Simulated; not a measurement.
# How far a parabola holds: energy against volume of rock-salt RbF

Rock-salt RbF, treated with LDA (plane waves, PAW). Numerical settings: plane-wave cutoff 520 eV, 10×10×10 k mesh, Fermi–Dirac smearing 0.01 eV, scalar-relativistic PAW data made under PBE. The cell has no free parameter but its volume, all volumes share cutoff and mesh, and the runs aren't spin-polarised. Energies are free energies at the run's smearing, counted from the lowest row; static lattice.

| V (Å³/atom) | E (meV/atom) |
|---|---|
| 19.573 | 4.23 |
| 19.980 | 1.01 |
| 20.388 | 0.00 |
| 20.796 | 0.94 |
| 21.204 | 3.61 |
| 21.611 | ? |

Question: Fit E against V with a parabola, and predict the withheld value at V = 21.611.

Answer: With u = V - 20.4, the rows have u = -0.8270, -0.4200, -0.0120, 0.3960, 0.8040. Least squares gives E = -0.007 - 0.1843·u + 5.8998·u². Residuals (row less fit): 0.050, -0.101, 0.004, 0.095, -0.049; standard error 0.110 (degrees of freedom: 2). The fitted curve has its minimum at V = 20.4, where E = -0.01. Its curvature is d²E/dV² = 2 × 5.8998 meV/Å⁶, so B = V0·d²E/dV² × 0.1602 = 38.6 GPa. At the withheld row, u = 1.2110, so E = -0.007 - 0.1843 × 1.2110 + 5.8998 × 1.2110² = 8.422 meV/atom. The calculation gives 7.81 meV/atom, 0.612 meV/atom below the prediction (7.8 % of the range of E in the table). The row lies outside the fitted rows, so this is an extrapolation. From the scatter of the fitted rows alone, a prediction at this place has a standard error of 0.259 meV/atom, so the miss is 2.4 times that.

The residuals are curvature that a parabola lacks, not noise. A solid that stiffens under compression and softens on expansion lies above the parabola at the compressed end and under it at the expanded end, as this row does. A third-order Birch-Murnaghan fit to the whole scan has B0 = 38.3 GPa. Only scans are tabulated whose curvature falls smoothly with volume, and where the parabola meets the shown rows within 5 % of their range and misses the end by 0.1 meV or more.

Measured, for comparison: bulk modulus 30.1 GPa (4 K, not corrected to a static lattice; as tabulated in Doll and Stoll (1998), arXiv:cond-mat/9801031). Computed less measured: bulk modulus +27 %.

The program is a quantum-chemistry and plane-wave code.
